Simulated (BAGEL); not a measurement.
# HF/3-21G (density fitting with qzvpp-jkfit) run of C3H6 (propene)

What is the vertical ionisation energy of C3H6 (propene) at HF/3-21G (density fitting with qzvpp-jkfit)? 

The calculation is run with BAGEL 1.2.2.

**What was measured.**

NIST CCCBDB quotes, for the gas: dipole moment 0.36 D.

The results are compared with them further down.

### 1 The structure to begin with

C3H6: 9 atoms, total charge 0, spin state singlet. SMILES: `C=CC`. Geometry: relaxed at PBE0-D4/def2-TZVP.

Bond lengths: C1–C2 1.325 Å, C2–C3 1.490 Å, C1–H4 1.086 Å, C1–H5 1.084 Å, C2–H6 1.088 Å, C3–H7 1.095 Å, C3–H8 1.095 Å, C3–H9 1.092 Å. Some angles: C1–C2–C3 125.1°, C1–C2–H6 118.7°, C3–C2–H6 116.2°, C2–C1–H4 121.4°, C2–C1–H5 121.6°, C2–C3–H7 111.0°, C2–C3–H8 111.0°, C2–C3–H9 111.5°, H4–C1–H5 117.0°, H7–C3–H8 106.6°.

### 2 A single-point energy at HF/3-21G (density fitting with qzvpp-jkfit)

Contents of input.json:

```json
{ "bagel" : [

{
  "title" : "molecule",
  "basis" : "3-21g",
  "df_basis" : "qzvpp-jkfit",
  "angstrom" : true,
  "geometry" : [
    { "atom" : "C", "xyz" : [   -1.129400,    0.554100,   -0.580200 ] },
    { "atom" : "C", "xyz" : [    0.157600,    0.266300,   -0.447400 ] },
    { "atom" : "C", "xyz" : [    0.744900,   -0.543600,    0.656400 ] },
    { "atom" : "H", "xyz" : [   -1.864800,    0.202700,    0.137400 ] },
    { "atom" : "H", "xyz" : [   -1.495500,    1.149800,   -1.408200 ] },
    { "atom" : "H", "xyz" : [    0.857000,    0.641500,   -1.192300 ] },
    { "atom" : "H", "xyz" : [    1.261600,   -1.425300,    0.264300 ] },
    { "atom" : "H", "xyz" : [    1.490400,    0.033400,    1.212800 ] },
    { "atom" : "H", "xyz" : [   -0.021900,   -0.879100,    1.357300 ] }
  ]
},
{
  "title" : "hf"
},
{
  "title" : "print",
  "file" : "orbitals.molden",
  "orbitals" : true
}

]}
```

Run with:

```sh
BAGEL_NUM_THREADS=1 BAGEL input.json > input.out
```

Output:

```text
* using 1 threads per process

  ===============================================================
  ===============================================================

  *** Geometry ***

  { "atom" : "C", "xyz" : [     -2.134257,      1.047097,     -1.096419 ] },
  { "atom" : "C", "xyz" : [      0.297821,      0.503234,     -0.845463 ] },
  { "atom" : "C", "xyz" : [      1.407657,     -1.027255,      1.240416 ] },
  { "atom" : "H", "xyz" : [     -3.523961,      0.383047,      0.259648 ] },
  { "atom" : "H", "xyz" : [     -2.826085,      2.172807,     -2.661112 ] },
  { "atom" : "H", "xyz" : [      1.619495,      1.212259,     -2.253120 ] },
  { "atom" : "H", "xyz" : [      2.384078,     -2.693427,      0.499455 ] },
  { "atom" : "H", "xyz" : [      2.816448,      0.063117,      2.291860 ] },
  { "atom" : "H", "xyz" : [     -0.041385,     -1.661258,      2.564925 ] },

  Number of auxiliary basis functions:      333

  Since a DF basis is specified, we compute 2- and 3-index integrals:
    o Being stored without compression. Storage requirement is 0.004 GB

  Number of basis functions:       39
  Number of electrons      :       24

    * METHOD: MOLECULE                             0.08

  *** RHF ***

  === Nuclear Repulsion ===
    70.9981208614

      * DIIS with orbital gradients will be used.

  === RHF iteration (3-21g) ===
      0       -116.36414900          0.02130578           0.01
      1       -116.41843311          0.00520040           0.01
      2       -116.42284222          0.00169682           0.01
      3       -116.42325044          0.00014206           0.01
      4       -116.42325610          0.00005081           0.01
      5       -116.42325662          0.00001828           0.01
      6       -116.42325672          0.00000643           0.01
      7       -116.42325674          0.00000219           0.01
      8       -116.42325674          0.00000048           0.01
      9       -116.42325674          0.00000012           0.01
     10       -116.42325674          0.00000004           0.01
     11       -116.42325674          0.00000001           0.01
    * SCF iteration converged.

    * Permanent dipole moment:
           (   -0.112185,     0.044880,    -0.042059) a.u.

    * METHOD: HF                                   0.14

    * METHOD: PRINT                                0.00

  ===============================================================
```

Wall time 0.36 s (1 thread of Arm Neoverse V1, shared host).

### 3 The doublet cation

Contents of job.json:

```json
{ "bagel": [

{
  "title": "molecule",
  "basis": "3-21g",
  "df_basis": "qzvpp-jkfit",
  "angstrom": true,
  "geometry": [
    { "atom": "C", "xyz": [   -1.129400,    0.554100,   -0.580200 ] },
    { "atom": "C", "xyz": [    0.157600,    0.266300,   -0.447400 ] },
    { "atom": "C", "xyz": [    0.744900,   -0.543600,    0.656400 ] },
    { "atom": "H", "xyz": [   -1.864800,    0.202700,    0.137400 ] },
    { "atom": "H", "xyz": [   -1.495500,    1.149800,   -1.408200 ] },
    { "atom": "H", "xyz": [    0.857000,    0.641500,   -1.192300 ] },
    { "atom": "H", "xyz": [    1.261600,   -1.425300,    0.264300 ] },
    { "atom": "H", "xyz": [    1.490400,    0.033400,    1.212800 ] },
    { "atom": "H", "xyz": [   -0.021900,   -0.879100,    1.357300 ] }
  ]
},
{ "title": "uhf", "charge": 1, "nopen": 1 },
{ "title": "print", "file": "orbitals.molden", "orbitals": true }

]}
```

Run with:

```sh
BAGEL_NUM_THREADS=1 BAGEL job.json > job.out
```

Output:

```text
* using 1 threads per process

  ===============================================================
  ===============================================================

  *** Geometry ***

  { "atom" : "C", "xyz" : [     -2.134257,      1.047097,     -1.096419 ] },
  { "atom" : "C", "xyz" : [      0.297821,      0.503234,     -0.845463 ] },
  { "atom" : "C", "xyz" : [      1.407657,     -1.027255,      1.240416 ] },
  { "atom" : "H", "xyz" : [     -3.523961,      0.383047,      0.259648 ] },
  { "atom" : "H", "xyz" : [     -2.826085,      2.172807,     -2.661112 ] },
  { "atom" : "H", "xyz" : [      1.619495,      1.212259,     -2.253120 ] },
  { "atom" : "H", "xyz" : [      2.384078,     -2.693427,      0.499455 ] },
  { "atom" : "H", "xyz" : [      2.816448,      0.063117,      2.291860 ] },
  { "atom" : "H", "xyz" : [     -0.041385,     -1.661258,      2.564925 ] },

  Number of auxiliary basis functions:      333

  Since a DF basis is specified, we compute 2- and 3-index integrals:
    o Being stored without compression. Storage requirement is 0.004 GB

  Number of basis functions:       39
  Number of electrons      :       24

    * METHOD: MOLECULE                             0.08

  *** Open-shell HF ***

  === Nuclear Repulsion ===
    70.9981208614

      * DIIS with orbital gradients will be used.

  === UHF iteration (3-21g) ===
      0       -116.04848800          0.03532822           0.02
      1       -116.10268856          0.00981401           0.02
      2       -116.10775983          0.00387125           0.02
      3       -116.10875078          0.00166834           0.02
      4       -116.10912464          0.00058437           0.02
      5       -116.10920842          0.00011170           0.02
      6       -116.10921268          0.00003891           0.02
      7       -116.10921361          0.00002341           0.02
      8       -116.10921410          0.00000786           0.02
      9       -116.10921414          0.00000422           0.02
     10       -116.10921415          0.00000154           0.02
     11       -116.10921415          0.00000052           0.02
     12       -116.10921415          0.00000014           0.02
     13       -116.10921415          0.00000005           0.02
     14       -116.10921415          0.00000003           0.02
     15       -116.10921415          0.00000001           0.02
    * SCF iteration converged.

    * S^2 (UHF) is 0.7542

    * Permanent dipole moment:
           (    0.346346,    -0.344699,     0.446595) a.u.

    * METHOD: UHF                                  0.30

    * METHOD: PRINT                                0.00

  ===============================================================
```

Wall time 0.5 s (1 thread of Arm Neoverse V1, shared host).

### 4 Results

Level: HF/3-21G (density fitting with qzvpp-jkfit).

```
                                          quantity          value
                        singlet C3H6: total energy  -116.42326 Eh
                       singlet C3H6: dipole moment         0.33 D
                         singlet C3H6: HOMO energy       -9.75 eV
                         singlet C3H6: LUMO energy        5.22 eV
                       singlet C3H6: HOMO–LUMO gap       14.97 eV
                      doublet cation: total energy  -116.10921 Eh
                              doublet cation: ⟨S²⟩          0.754
vertical ionisation energy (to the doublet cation)       8.546 eV
```

What this shows: The vertical ionisation energy comes to 8.55 eV (197 kcal/mol). The negative HOMO energy of the first species, 9.75 eV, lies 1.20 eV above that difference. At HF/3-21G: The measured dipole moment is 0.36 D (NIST CCCBDB); the computed value is 0.03 D (10 %) too low.
